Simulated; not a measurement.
Results of HSE06 (plane waves, PAW) for chalcopyrite AgInSe2.

Numerical settings: plane-wave cutoff 460 eV, 6×6×6 k mesh, Fermi–Dirac smearing 0.01 eV, no spin polarisation, scalar-relativistic PAW data made under PBE.

Cell (relaxed with PBEsol):

```cif
data_Ag2In2Se4
_chemical_formula_sum 'In2 Ag2 Se4'
_space_group_name_H-M_alt 'P 1'
_space_group_IT_number 1
_cell_length_a 7.32558
_cell_length_b 7.32558
_cell_length_c 7.32558
_cell_angle_alpha 131.121
_cell_angle_beta 131.121
_cell_angle_gamma 71.621
loop_
_space_group_symop_operation_xyz
  'x, y, z'
loop_
_atom_site_label
_atom_site_type_symbol
_atom_site_fract_x
_atom_site_fract_y
_atom_site_fract_z
_atom_site_occupancy
In1 In 0.25000 0.75000 0.50000 1
In2 In 0.50000 0.50000 0.00000 1
Ag1 Ag 0.00000 0.00000 0.00000 1
Ag2 Ag 0.75000 0.25000 0.50000 1
Se1 Se 0.62529 0.62500 0.50029 1
Se2 Se 0.37500 0.87529 0.00029 1
Se3 Se 0.12471 0.12500 0.49971 1
Se4 Se 0.87500 0.37471 0.99971 1
```

Q: Give the computed band gap.

A: 
- band gap: 0.86 eV

Measured, for comparison: band gap 1.24 eV (temperature not stated, no zero-point or thermal correction, direct or pseudo-direct at Γ; as tabulated in Ghosh et al. (2024), arXiv:2401.16805).

Note: cell and atoms aren't relaxed at this level (largest force component 0.38 eV/Å, pressure 1.5 GPa).

Spin–orbit coupling is not included.

The computed numbers hold no vibrational or temperature effects.

The result took roughly 50 core-minutes.
